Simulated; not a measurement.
## Property card for SnTe

SnTe:
```
SnTe
1.0
    0.00000     3.20472     3.20472
    3.20472     0.00000     3.20472
    3.20472     3.20472     0.00000
Te Sn
1 1
Direct
  0.50000   0.50000   0.50000
  0.00000   0.00000   0.00000
```

Space group Fm-3m (No. 225), rock salt; conventional cell a = b = c = 6.409 Å, α = β = γ = 90.00°.

Method: DFT-PBE with PAW potentials. Geometry: relaxed at this level of theory. Other levels are named where they apply.

### Cell and energy

```
Quantity                                                       Value
-----------------------------------------------------  -------------
Volume per atom                                             32.91 Å³
Density                                                   6.21 g/cm³
Formation energy from the elements (no fitted shifts)  -0.29 eV/atom
```

### Electronic structure

```
Quantity                                                                                     Result
---------------------------------------------------------  ----------------------------------------
Band gap                                                                           0.05 eV (direct)
Valence-band maximum                                                                           at L
Conduction-band minimum                                                 at L (4 equivalent valleys)
HSE06 gap on the PBE cell                                                                   0.30 eV
Gap with spin–orbit coupling                               0.11 eV (the band order may be inverted)
Z2 indices of the occupied bands with spin–orbit coupling                                   0;(000)
```

### Mechanics

```
Property                                                                      Result
--------------------------------------------  --------------------------------------
Bulk modulus (Birch–Murnaghan fit)                                          40.2 GPa
Pressure derivative B′                                                           4.4
Elastic constants (relaxed ions, GPa)               C11 = 116, C12 = 4.0, C44 = 16.6
Mechanical stability                          stable (all eigenvalues of C positive)
Hill bulk and shear moduli                                         41.2 and 27.7 GPa
Young's modulus                                                             67.8 GPa
Poisson's ratio                                                                 0.23
Debye temperature from the elastic constants                                   217 K
```

### Phonons

```
Quantity                                                  Result
-------------------------------  -------------------------------
Zone-centre stability            unstable, softest mode 69i cm⁻¹
Dynamical stability on the path       unstable, down to 69i cm⁻¹
```

### Charges

```
Item                         Result
-------------  --------------------
Bader charges  Te -0.66, Sn +0.66 e
```

Measured values beside these (the calculation is for a static lattice, so differences also hold thermal and zero-point effects unless the basis says static lattice):

| quantity | measured | PBE | basis and source |
|---|---|---|---|
| gap (eV) | 0.30 | 0.05 (0.11 with spin–orbit coupling); HSE06 0.30 | bulk gap, ARPES or transport; rounded; 0 K or low temperature; 4 K; as given in Yoichi Ando, Journal of the Physical Society of Japan (2013), arXiv:1304.5693 |
| a (Å) | 6.316 | 6.409 | room temperature; as given in Ayanesh Maiti, Ankita Singh, Kartik K. Iyer et al., Applied Physics Letters (2022), arXiv:2109.01420 |
| B₀ (GPa) | 37.8 | 40.2 | temperature not stated; as given in Cormac Toher, Corey Oses, Jose J. Plata et al., Physical Review Materials (2017), arXiv:1611.05714 |
| K_Hill (GPa) | 37.8 | 41.2 | temperature not stated; as given in Cormac Toher, Corey Oses, Jose J. Plata et al., Physical Review Materials (2017), arXiv:1611.05714 |
| G_Hill (GPa) | 20.8 | 27.7 | temperature not stated; as given in Cormac Toher, Corey Oses, Jose J. Plata et al., Physical Review Materials (2017), arXiv:1611.05714 |
| C11 (GPa) | 109 | 116 | temperature not stated; as given in arXiv:1811.08464 |
| C12 (GPa) | 2.1 | 4.0 | temperature not stated; as given in arXiv:1811.08464 |
| C44 (GPa) | 9.7 | 16.6 | temperature not stated; as given in arXiv:1811.08464 |
| ΔH_f (eV/atom) | -0.31 | -0.29 | room temperature; 298 K; as given in Amanda Wang, Ryan Kingsbury, Matthew McDermott et al., Scientific Reports (2021), doi:10.1038/s41598-021-94550-5 |

The PBE relaxation kept the symmetry of its start. The references are the lowest solids computed at this level, not always the standard phases. Scalar-relativistic: spin–orbit coupling is off unless named, which matters more the heavier the elements.

Potentials: the later of the program's two PAW sets.
